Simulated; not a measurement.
BP (zinc blende, F-43m), DFT-PBEsol with PAW potentials, all energies at zero smearing, with the estimated change up to a 700 eV cutoff added, with one set of potentials and settings (totals compare only within such a set). Cell of 2 atoms (1 P, 1 B): -893.592 eV.

| element | reference phase | E (eV/atom) |
|---|---|---|
| P | Cmce, 4 atoms in the cell | -740.0371 |
| B | R-3m, 12 atoms in the cell | -152.6698 |

Formation energy per atom, worked out: (-893.592 − 1×(-740.0371) − 1×(-152.6698))/2 = -0.442 eV/atom (-43 kJ per mol of atoms), at 0 K, without zero-point energy or fitted corrections.

Measured, for comparison: ΔH_f (eV/atom) -0.60 [room temperature; 298 K; as given in Amanda Wang, Ryan Kingsbury, Matthew McDermott et al., Scientific Reports (2021), doi:10.1038/s41598-021-94550-5] against -0.44. The calculation is for a static lattice.

The PBEsol relaxation kept the symmetry of its start. The references are the lowest solids computed at this level, not always the standard phases.

Potentials: the later of the program's two PAW sets.
